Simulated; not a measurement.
# CHSi (quartet): B3LYP, wB97M-V, HSE06 over a scan of the scale of all distances, 6-31G, part 2 of 3

Gaussian basis; 6-31G, all electrons in the functionals. The steps go on from the part before.

## (13) wB97M-V, 1.283

in.yaml

```yaml
crystal:
  periodic: [false, false, false]
  atoms:
    - {symbol: Si, position_ang: [0.000000, 0.041766, 0.791910]}
    - {symbol: C, position_ang: [0.000000, -0.162970, -1.627555]}
    - {symbol: H, position_ang: [0.000000, 0.778202, -2.671888]}
basis:
  gaussian: {orbitals: 6-31G}
magnetization: {spin_polarized: true, initial_magnetization: 3}
hamiltonian: {xc: {name: wB97M-V}}
output: {forces: true, orbitals: {seedname: orbitals}}
```

The run is started by

```console
> dft run in.yaml --threads 1 --pin off --events-out ev --progress --plain --max-ram 2393MiB
```

The log of the run:

```text
Functional definition: wB97M-V
  name "wB97M-V"
  cite "Mardirossian & Head-Gordon, J. Chem. Phys. 144, 214110 (2016) doi:10.1063/1.4952647"
  cite "Becke, J. Chem. Phys. 107, 8554 (1997) doi:10.1063/1.475007"
  cite "Vydrov & Van Voorhis, J. Chem. Phys. 133, 244103 (2010) doi:10.1063/1.3521275"
  # Of w^i u^j: cxij and so on, Table III.
  parameter omega = 0.3/bohr
  parameter cx = 0.15
  parameter cx01 = 1.007
  parameter cx10 = 0.259
  parameter css00 = 0.443
  parameter css04 = -1.437
  parameter css10 = -4.535
  parameter css20 = -3.390
  parameter css43 = 4.278
  parameter cos00 = 1.000
  parameter cos10 = 1.358
  parameter cos20 = 2.924
  parameter cos21 = -8.812
  parameter cos60 = -1.390
  parameter cos61 = 9.142
  parameter b = 6.0
  parameter c = 0.01
  gx(w, u) = 1 - cx + cx01*u + cx10*w
  gss(w, u) = css00 + css04*u^4 + css10*w + css20*w^2 + css43*w^4*u^3
  gos(w, u) = cos00 + cos10*w + (cos20 + cos21*u)*w^2 + (cos60 + cos61*u)*w^6
  exchange = spin_sum(e_x_unif_sr(omega)*gx(b97_w, b97_u_x)) + cx*exact_x_sr(omega) + exact_x_lr(omega)
  correlation = spin_sum(e_c_pw_mod_same_spin*gss(b97_w, b97_u_same))
      + integral(e_c_pw_mod_opposite_spin*gos(b97_w_opposite, b97_u_opposite)) + vv10(b, c)
299 factors; integrals over basis functions are off by at most 3.0e-4 eV
116 factors; integrals over basis functions are off by at most 8.4e-6 eV
mean field evaluation 1: about -8919.9833 eV, gradient 8.2e0 eV
mean field evaluation 2: about -8920.0214 eV, gradient 8.9e0 eV
mean field evaluation 4: about -8920.6521 eV, gradient 4.4e-1 eV
mean field evaluation 8: about -8920.6752 eV, gradient 8.8e-2 eV
mean field evaluation 16: about -8920.6760 eV, gradient 1.3e-3 eV
mean field evaluation 32: about -8920.6533 eV, gradient 5.0e-1 eV
mean field -8920.67595201 eV, -327.8287945850 hartree, gradient 3.8e-6 eV, S^2 3.756131; 3 other end points of the search recorded, 0 dependent functions left out
the calculation of the forces begins
reference -8920.67598027 eV, -327.8287956236 hartree; 12, 9 occupied and 12, 15 virtual orbitals, 299 factors
Total energy: -8920.67598027 eV, -327.8287956236 hartree
Atom 0 at     0.000000     0.041766     0.791910 Å, force     0.000000    -0.141058    -2.765976 eV/Å
Atom 1 at     0.000000    -0.162970    -1.627555 Å, force    -0.000000     2.731045    -0.346968 eV/Å
Atom 2 at     0.000000     0.778202    -2.671888 Å, force    -0.000000    -2.589986     3.112945 eV/Å
Dipole moment:    -0.000000     0.116927     0.277609 e Å
```

Wall time 6.5 s (1 thread of Arm Neoverse V1, shared host).

From the report: ⟨S²⟩ of the determinant 3.756 (pure quartet: 3.75).

From 1.000: +170.3 kJ/mol.

## (14) wB97M-V, 1.494

in.yaml

```yaml
crystal:
  periodic: [false, false, false]
  atoms:
    - {symbol: Si, position_ang: [0.000000, 0.048634, 0.922146]}
    - {symbol: C, position_ang: [0.000000, -0.189772, -1.895220]}
    - {symbol: H, position_ang: [0.000000, 0.906184, -3.111302]}
basis:
  gaussian: {orbitals: 6-31G}
magnetization: {spin_polarized: true, initial_magnetization: 3}
hamiltonian: {xc: {name: wB97M-V}}
output: {forces: true, orbitals: {seedname: orbitals}}
```

Same command.

The log of the run:

```text
Functional definition: wB97M-V
  name "wB97M-V"
  cite "Mardirossian & Head-Gordon, J. Chem. Phys. 144, 214110 (2016) doi:10.1063/1.4952647"
  cite "Becke, J. Chem. Phys. 107, 8554 (1997) doi:10.1063/1.475007"
  cite "Vydrov & Van Voorhis, J. Chem. Phys. 133, 244103 (2010) doi:10.1063/1.3521275"
  # Of w^i u^j: cxij and so on, Table III.
  parameter omega = 0.3/bohr
  parameter cx = 0.15
  parameter cx01 = 1.007
  parameter cx10 = 0.259
  parameter css00 = 0.443
  parameter css04 = -1.437
  parameter css10 = -4.535
  parameter css20 = -3.390
  parameter css43 = 4.278
  parameter cos00 = 1.000
  parameter cos10 = 1.358
  parameter cos20 = 2.924
  parameter cos21 = -8.812
  parameter cos60 = -1.390
  parameter cos61 = 9.142
  parameter b = 6.0
  parameter c = 0.01
  gx(w, u) = 1 - cx + cx01*u + cx10*w
  gss(w, u) = css00 + css04*u^4 + css10*w + css20*w^2 + css43*w^4*u^3
  gos(w, u) = cos00 + cos10*w + (cos20 + cos21*u)*w^2 + (cos60 + cos61*u)*w^6
  exchange = spin_sum(e_x_unif_sr(omega)*gx(b97_w, b97_u_x)) + cx*exact_x_sr(omega) + exact_x_lr(omega)
  correlation = spin_sum(e_c_pw_mod_same_spin*gss(b97_w, b97_u_same))
      + integral(e_c_pw_mod_opposite_spin*gos(b97_w_opposite, b97_u_opposite)) + vv10(b, c)
299 factors; integrals over basis functions are off by at most 2.6e-4 eV
116 factors; integrals over basis functions are off by at most 1.2e-5 eV
mean field evaluation 1: about -8917.6565 eV, gradient 9.3e0 eV
mean field evaluation 2: about -8916.9031 eV, gradient 1.4e1 eV
mean field evaluation 4: about -8918.6695 eV, gradient 5.6e-1 eV
mean field evaluation 8: about -8918.7010 eV, gradient 2.1e-1 eV
mean field evaluation 16: about -8918.7156 eV, gradient 6.3e-2 eV
mean field evaluation 32: about -8918.7158 eV, gradient 6.6e-5 eV
mean field evaluation 64: about -8917.4430 eV, gradient 6.5e0 eV
mean field -8918.71583881 eV, -327.7567617536 hartree, gradient 1.5e-8 eV, S^2 3.789453; 4 other end points of the search recorded, 0 dependent functions left out
the calculation of the forces begins
reference -8918.71586857 eV, -327.7567628472 hartree; 12, 9 occupied and 12, 15 virtual orbitals, 299 factors
Total energy: -8918.71586857 eV, -327.7567628472 hartree
Atom 0 at     0.000000     0.048634     0.922146 Å, force     0.000000    -0.026952    -2.072722 eV/Å
Atom 1 at     0.000000    -0.189772    -1.895220 Å, force    -0.000000     2.423651    -0.968275 eV/Å
Atom 2 at     0.000000     0.906184    -3.111302 Å, force     0.000000    -2.396699     3.040997 eV/Å
Dipole moment:     0.000000     0.060243     0.615834 e Å
```

Run time: 14 s. Hardware: 1 thread of Arm Neoverse V1, shared host.

From the report: ⟨S²⟩ of the determinant 3.789 (pure quartet: 3.75).

From 1.000: +359.4 kJ/mol.

## (15) wB97M-V, 1.784

in.yaml

```yaml
crystal:
  periodic: [false, false, false]
  atoms:
    - {symbol: Si, position_ang: [0.000000, 0.058075, 1.101143]}
    - {symbol: C, position_ang: [0.000000, -0.226609, -2.263101]}
    - {symbol: H, position_ang: [0.000000, 1.082084, -3.715236]}
basis:
  gaussian: {orbitals: 6-31G}
magnetization: {spin_polarized: true, initial_magnetization: 3}
hamiltonian: {xc: {name: wB97M-V}}
output: {orbitals: {seedname: orbitals}}
```

The command is unchanged.

The log of the run:

```text
Functional definition: wB97M-V
  name "wB97M-V"
  cite "Mardirossian & Head-Gordon, J. Chem. Phys. 144, 214110 (2016) doi:10.1063/1.4952647"
  cite "Becke, J. Chem. Phys. 107, 8554 (1997) doi:10.1063/1.475007"
  cite "Vydrov & Van Voorhis, J. Chem. Phys. 133, 244103 (2010) doi:10.1063/1.3521275"
  # Of w^i u^j: cxij and so on, Table III.
  parameter omega = 0.3/bohr
  parameter cx = 0.15
  parameter cx01 = 1.007
  parameter cx10 = 0.259
  parameter css00 = 0.443
  parameter css04 = -1.437
  parameter css10 = -4.535
  parameter css20 = -3.390
  parameter css43 = 4.278
  parameter cos00 = 1.000
  parameter cos10 = 1.358
  parameter cos20 = 2.924
  parameter cos21 = -8.812
  parameter cos60 = -1.390
  parameter cos61 = 9.142
  parameter b = 6.0
  parameter c = 0.01
  gx(w, u) = 1 - cx + cx01*u + cx10*w
  gss(w, u) = css00 + css04*u^4 + css10*w + css20*w^2 + css43*w^4*u^3
  gos(w, u) = cos00 + cos10*w + (cos20 + cos21*u)*w^2 + (cos60 + cos61*u)*w^6
  exchange = spin_sum(e_x_unif_sr(omega)*gx(b97_w, b97_u_x)) + cx*exact_x_sr(omega) + exact_x_lr(omega)
  correlation = spin_sum(e_c_pw_mod_same_spin*gss(b97_w, b97_u_same))
      + integral(e_c_pw_mod_opposite_spin*gos(b97_w_opposite, b97_u_opposite)) + vv10(b, c)
299 factors; integrals over basis functions are off by at most 1.4e-4 eV
116 factors; integrals over basis functions are off by at most 1.8e-5 eV
mean field evaluation 1: about -8914.2968 eV, gradient 1.2e1 eV
mean field evaluation 2: about -8906.4289 eV, gradient 3.0e1 eV
mean field evaluation 4: about -8916.4838 eV, gradient 1.4e0 eV
mean field evaluation 8: about -8916.9532 eV, gradient 9.7e-1 eV
mean field evaluation 16: about -8917.0384 eV, gradient 1.1e-4 eV
mean field evaluation 32: about -8917.0522 eV, gradient 4.6e-3 eV
mean field evaluation 64: about -8917.0288 eV, gradient 4.5e-1 eV
mean field -8917.05221115 eV, -327.6956245647 hartree, gradient 3.7e-6 eV, S^2 4.023542; 5 other end points of the search recorded, 0 dependent functions left out
reference -8917.05224241 eV, -327.6956257136 hartree; 12, 9 occupied and 12, 15 virtual orbitals, 299 factors
Total energy: -8917.05224241 eV, -327.6956257136 hartree
```

It took 16 s on 1 thread of Arm Neoverse V1, shared host.

From the report: ⟨S²⟩ of the determinant 4.024 (pure quartet: 3.75).

From 1.000: +519.9 kJ/mol.

## (16) wB97M-V, 1.976

in.yaml

```yaml
crystal:
  periodic: [false, false, false]
  atoms:
    - {symbol: Si, position_ang: [0.000000, 0.064325, 1.219652]}
    - {symbol: C, position_ang: [0.000000, -0.250997, -2.506663]}
    - {symbol: H, position_ang: [0.000000, 1.198541, -4.115082]}
basis:
  gaussian: {orbitals: 6-31G}
magnetization: {spin_polarized: true, initial_magnetization: 3}
hamiltonian: {xc: {name: wB97M-V}}
output: {orbitals: {seedname: orbitals}}
```

Same command.

The log of the run:

```text
Functional definition: wB97M-V
  name "wB97M-V"
  cite "Mardirossian & Head-Gordon, J. Chem. Phys. 144, 214110 (2016) doi:10.1063/1.4952647"
  cite "Becke, J. Chem. Phys. 107, 8554 (1997) doi:10.1063/1.475007"
  cite "Vydrov & Van Voorhis, J. Chem. Phys. 133, 244103 (2010) doi:10.1063/1.3521275"
  # Of w^i u^j: cxij and so on, Table III.
  parameter omega = 0.3/bohr
  parameter cx = 0.15
  parameter cx01 = 1.007
  parameter cx10 = 0.259
  parameter css00 = 0.443
  parameter css04 = -1.437
  parameter css10 = -4.535
  parameter css20 = -3.390
  parameter css43 = 4.278
  parameter cos00 = 1.000
  parameter cos10 = 1.358
  parameter cos20 = 2.924
  parameter cos21 = -8.812
  parameter cos60 = -1.390
  parameter cos61 = 9.142
  parameter b = 6.0
  parameter c = 0.01
  gx(w, u) = 1 - cx + cx01*u + cx10*w
  gss(w, u) = css00 + css04*u^4 + css10*w + css20*w^2 + css43*w^4*u^3
  gos(w, u) = cos00 + cos10*w + (cos20 + cos21*u)*w^2 + (cos60 + cos61*u)*w^6
  exchange = spin_sum(e_x_unif_sr(omega)*gx(b97_w, b97_u_x)) + cx*exact_x_sr(omega) + exact_x_lr(omega)
  correlation = spin_sum(e_c_pw_mod_same_spin*gss(b97_w, b97_u_same))
      + integral(e_c_pw_mod_opposite_spin*gos(b97_w_opposite, b97_u_opposite)) + vv10(b, c)
299 factors; integrals over basis functions are off by at most 1.6e-4 eV
116 factors; integrals over basis functions are off by at most 1.4e-5 eV
mean field evaluation 1: about -8910.1613 eV, gradient 1.7e1 eV
mean field evaluation 2: about -8881.3294 eV, gradient 4.0e1 eV
mean field evaluation 4: about -8914.7873 eV, gradient 4.7e0 eV
mean field evaluation 8: about -8916.2384 eV, gradient 9.7e-1 eV
mean field evaluation 16: about -8916.4880 eV, gradient 1.7e-2 eV
mean field evaluation 32: about -8916.4981 eV, gradient 1.5e-2 eV
mean field evaluation 64: about -8915.0057 eV, gradient 2.8e0 eV
mean field -8916.49815704 eV, -327.6752634517 hartree, gradient 3.5e-6 eV, S^2 4.317247; 6 other end points of the search recorded, 0 dependent functions left out
reference -8916.49818950 eV, -327.6752646444 hartree; 12, 9 occupied and 12, 15 virtual orbitals, 299 factors
Total energy: -8916.49818950 eV, -327.6752646444 hartree
```

Wall time 18 s (1 thread of Arm Neoverse V1, shared host).

From the report: ⟨S²⟩ of the determinant 4.317 (pure quartet: 3.75). The determinant is far from a pure spin state, so its energy mixes those of several spin states (harmless only where they are near-degenerate, as at dissociation).

From 1.000: +573.4 kJ/mol.

## (17) wB97M-V, 2.409

in.yaml

```yaml
crystal:
  periodic: [false, false, false]
  atoms:
    - {symbol: Si, position_ang: [0.000000, 0.078420, 1.486914]}
    - {symbol: C, position_ang: [0.000000, -0.305998, -3.055947]}
    - {symbol: H, position_ang: [0.000000, 1.461177, -5.016818]}
basis:
  gaussian: {orbitals: 6-31G}
magnetization: {spin_polarized: true, initial_magnetization: 3}
hamiltonian: {xc: {name: wB97M-V}}
output: {forces: true, orbitals: {seedname: orbitals}}
```

Same command.

The log of the run:

```text
Functional definition: wB97M-V
  name "wB97M-V"
  cite "Mardirossian & Head-Gordon, J. Chem. Phys. 144, 214110 (2016) doi:10.1063/1.4952647"
  cite "Becke, J. Chem. Phys. 107, 8554 (1997) doi:10.1063/1.475007"
  cite "Vydrov & Van Voorhis, J. Chem. Phys. 133, 244103 (2010) doi:10.1063/1.3521275"
  # Of w^i u^j: cxij and so on, Table III.
  parameter omega = 0.3/bohr
  parameter cx = 0.15
  parameter cx01 = 1.007
  parameter cx10 = 0.259
  parameter css00 = 0.443
  parameter css04 = -1.437
  parameter css10 = -4.535
  parameter css20 = -3.390
  parameter css43 = 4.278
  parameter cos00 = 1.000
  parameter cos10 = 1.358
  parameter cos20 = 2.924
  parameter cos21 = -8.812
  parameter cos60 = -1.390
  parameter cos61 = 9.142
  parameter b = 6.0
  parameter c = 0.01
  gx(w, u) = 1 - cx + cx01*u + cx10*w
  gss(w, u) = css00 + css04*u^4 + css10*w + css20*w^2 + css43*w^4*u^3
  gos(w, u) = cos00 + cos10*w + (cos20 + cos21*u)*w^2 + (cos60 + cos61*u)*w^6
  exchange = spin_sum(e_x_unif_sr(omega)*gx(b97_w, b97_u_x)) + cx*exact_x_sr(omega) + exact_x_lr(omega)
  correlation = spin_sum(e_c_pw_mod_same_spin*gss(b97_w, b97_u_same))
      + integral(e_c_pw_mod_opposite_spin*gos(b97_w_opposite, b97_u_opposite)) + vv10(b, c)
299 factors; integrals over basis functions are off by at most 2.4e-4 eV
116 factors; integrals over basis functions are off by at most 2.1e-5 eV
mean field evaluation 1: about -8895.2943 eV, gradient 2.3e1 eV
mean field evaluation 2: about -8769.0013 eV, gradient 5.3e1 eV
mean field evaluation 4: about -8909.8596 eV, gradient 1.5e1 eV
mean field evaluation 8: about -8910.2289 eV, gradient 1.2e1 eV
mean field evaluation 16: about -8914.9204 eV, gradient 9.3e-3 eV
mean field evaluation 32: about -8915.5521 eV, gradient 3.2e-3 eV
mean field evaluation 64: about -8909.9075 eV, gradient 1.6e1 eV
mean field evaluation 96: about -8916.0328 eV, gradient 1.7e-5 eV
mean field evaluation 128: about -8916.0367 eV, gradient 7.9e-8 eV
mean field evaluation 160: about -8915.5437 eV, gradient 5.5e-2 eV
mean field evaluation 192: about -8916.0365 eV, gradient 4.6e-4 eV
mean field evaluation 224: about -8915.5340 eV, gradient 4.7e-1 eV
mean field evaluation 256: about -8915.5521 eV, gradient 4.0e-3 eV
mean field -8916.03670643 eV, -327.6583054546 hartree, gradient 5.8e-11 eV, S^2 4.641426; 12 other end points of the search recorded, 0 dependent functions left out
the calculation of the forces begins
reference -8916.03674114 eV, -327.6583067303 hartree; 12, 9 occupied and 12, 15 virtual orbitals, 299 factors
Total energy: -8916.03674114 eV, -327.6583067303 hartree
Atom 0 at     0.000000     0.078420     1.486914 Å, force     0.000000    -0.001099    -0.033411 eV/Å
Atom 1 at     0.000000    -0.305998    -3.055947 Å, force    -0.000000     0.249078    -0.246189 eV/Å
Atom 2 at     0.000000     1.461177    -5.016818 Å, force     0.000000    -0.247978     0.279600 eV/Å
Dipole moment:     0.000000    -0.022621     0.040694 e Å
```

Run time: 2 min. Hardware: 1 thread of Arm Neoverse V1, shared host.

From the report: ⟨S²⟩ of the determinant 4.641 (pure quartet: 3.75). The determinant is far from a pure spin state, so its energy mixes those of several spin states (harmless only where they are near-degenerate, as at dissociation).

From 1.000: +617.9 kJ/mol.

## (18) HSE06, 0.898

in.yaml

```yaml
crystal:
  periodic: [false, false, false]
  atoms:
    - {symbol: Si, position_ang: [0.000000, 0.029233, 0.554275]}
    - {symbol: C, position_ang: [0.000000, -0.114067, -1.139162]}
    - {symbol: H, position_ang: [0.000000, 0.544681, -1.870113]}
basis:
  gaussian: {orbitals: 6-31G}
magnetization: {spin_polarized: true, initial_magnetization: 3}
hamiltonian: {xc: {name: HSE06}}
```

Same command.

The log of the run, cut to the lines that bear on the results:

```text
Functional definition: HSE06
  name "HSE06"
  cite "Heyd, Scuseria & Ernzerhof, J. Chem. Phys. 118, 8207 (2003) doi:10.1063/1.1564060"
  cite "Krukau, Vydrov, Izmaylov & Scuseria, J. Chem. Phys. 125, 224106 (2006) doi:10.1063/1.2404663"
  cite "Heyd & Scuseria, J. Chem. Phys. 120, 7274 (2004) doi:10.1063/1.1668634"
  cite "Ernzerhof & Perdew, J. Chem. Phys. 109, 3313 (1998) doi:10.1063/1.476928"
[...]
299 factors; integrals over basis functions are off by at most 2.6e-4 eV
48 factors; integrals over basis functions are off by at most 3.4e-7 eV
[...]
mean field -8917.70152826 eV, -327.7194865282 hartree, gradient 1.7e-6 eV, S^2 3.755045; 5 other end points of the search recorded, 0 dependent functions left out
reference -8917.70155406 eV, -327.7194874764 hartree; 12, 9 occupied and 12, 15 virtual orbitals, 299 factors
Total energy: -8917.70155406 eV, -327.7194874764 hartree
```

It took 2 s on 1 thread of Arm Neoverse V1, shared host.

From the report: ⟨S²⟩ of the determinant 3.755 (pure quartet: 3.75).

## (19) HSE06, 1.000

in.yaml

```yaml
crystal:
  periodic: [false, false, false]
  atoms:
    - {symbol: Si, position_ang: [0.000000, 0.032553, 0.617233]}
    - {symbol: C, position_ang: [0.000000, -0.127023, -1.268554]}
    - {symbol: H, position_ang: [0.000000, 0.606549, -2.082531]}
basis:
  gaussian: {orbitals: 6-31G}
magnetization: {spin_polarized: true, initial_magnetization: 3}
hamiltonian: {xc: {name: HSE06}}
```

Same command.

The log of the run, cut to the lines that bear on the results:

```text
Functional definition: HSE06
  name "HSE06"
  cite "Heyd, Scuseria & Ernzerhof, J. Chem. Phys. 118, 8207 (2003) doi:10.1063/1.1564060"
  cite "Krukau, Vydrov, Izmaylov & Scuseria, J. Chem. Phys. 125, 224106 (2006) doi:10.1063/1.2404663"
  cite "Heyd & Scuseria, J. Chem. Phys. 120, 7274 (2004) doi:10.1063/1.1668634"
  cite "Ernzerhof & Perdew, J. Chem. Phys. 109, 3313 (1998) doi:10.1063/1.476928"
[...]
299 factors; integrals over basis functions are off by at most 2.7e-4 eV
48 factors; integrals over basis functions are off by at most 3.1e-7 eV
[...]
mean field -8918.65860502 eV, -327.7546584506 hartree, gradient 1.2e-5 eV, S^2 3.755385; 4 other end points of the search recorded, 0 dependent functions left out
reference -8918.65863171 eV, -327.7546594313 hartree; 12, 9 occupied and 12, 15 virtual orbitals, 299 factors
Total energy: -8918.65863171 eV, -327.7546594313 hartree
```

Wall time 1.5 s (1 thread of Arm Neoverse V1, shared host).

From the report: ⟨S²⟩ of the determinant 3.755 (pure quartet: 3.75).

## (20) HSE06, 1.119

in.yaml

```yaml
crystal:
  periodic: [false, false, false]
  atoms:
    - {symbol: Si, position_ang: [0.000000, 0.036427, 0.690683]}
    - {symbol: C, position_ang: [0.000000, -0.142139, -1.419512]}
    - {symbol: H, position_ang: [0.000000, 0.678728, -2.330352]}
basis:
  gaussian: {orbitals: 6-31G}
magnetization: {spin_polarized: true, initial_magnetization: 3}
hamiltonian: {xc: {name: HSE06}}
```

Same command.

The log of the run, cut to the lines that bear on the results:

```text
Functional definition: HSE06
  name "HSE06"
  cite "Heyd, Scuseria & Ernzerhof, J. Chem. Phys. 118, 8207 (2003) doi:10.1063/1.1564060"
  cite "Krukau, Vydrov, Izmaylov & Scuseria, J. Chem. Phys. 125, 224106 (2006) doi:10.1063/1.2404663"
  cite "Heyd & Scuseria, J. Chem. Phys. 120, 7274 (2004) doi:10.1063/1.1668634"
  cite "Ernzerhof & Perdew, J. Chem. Phys. 109, 3313 (1998) doi:10.1063/1.476928"
[...]
299 factors; integrals over basis functions are off by at most 2.9e-4 eV
49 factors; integrals over basis functions are off by at most 3.2e-7 eV
[...]
mean field -8918.33257372 eV, -327.7426770214 hartree, gradient 1.5e-5 eV, S^2 3.754968; 4 other end points of the search recorded, 0 dependent functions left out
reference -8918.33260062 eV, -327.7426780100 hartree; 12, 9 occupied and 12, 15 virtual orbitals, 299 factors
Total energy: -8918.33260062 eV, -327.7426780100 hartree
```

Wall time 1.5 s (1 thread of Arm Neoverse V1, shared host).

From the report: ⟨S²⟩ of the determinant 3.755 (pure quartet: 3.75).

From 1.000: +31.5 kJ/mol.

## (21) HSE06, 1.283

in.yaml

```yaml
crystal:
  periodic: [false, false, false]
  atoms:
    - {symbol: Si, position_ang: [0.000000, 0.041766, 0.791910]}
    - {symbol: C, position_ang: [0.000000, -0.162970, -1.627555]}
    - {symbol: H, position_ang: [0.000000, 0.778202, -2.671888]}
basis:
  gaussian: {orbitals: 6-31G}
magnetization: {spin_polarized: true, initial_magnetization: 3}
hamiltonian: {xc: {name: HSE06}}
```

Launched as before.

The log of the run, cut to the lines that bear on the results:

```text
Functional definition: HSE06
  name "HSE06"
  cite "Heyd, Scuseria & Ernzerhof, J. Chem. Phys. 118, 8207 (2003) doi:10.1063/1.1564060"
  cite "Krukau, Vydrov, Izmaylov & Scuseria, J. Chem. Phys. 125, 224106 (2006) doi:10.1063/1.2404663"
  cite "Heyd & Scuseria, J. Chem. Phys. 120, 7274 (2004) doi:10.1063/1.1668634"
  cite "Ernzerhof & Perdew, J. Chem. Phys. 109, 3313 (1998) doi:10.1063/1.476928"
[...]
299 factors; integrals over basis functions are off by at most 3.0e-4 eV
49 factors; integrals over basis functions are off by at most 4.1e-7 eV
[...]
mean field -8916.95932842 eV, -327.6922111874 hartree, gradient 1.2e-6 eV, S^2 3.754821; 4 other end points of the search recorded, 0 dependent functions left out
reference -8916.95935732 eV, -327.6922122494 hartree; 12, 9 occupied and 12, 15 virtual orbitals, 299 factors
Total energy: -8916.95935732 eV, -327.6922122494 hartree
```

Wall time 1.6 s (1 thread of Arm Neoverse V1, shared host).

From the report: ⟨S²⟩ of the determinant 3.755 (pure quartet: 3.75).

From 1.000: +164.0 kJ/mol.

(Part 2 of 3 ends here.)
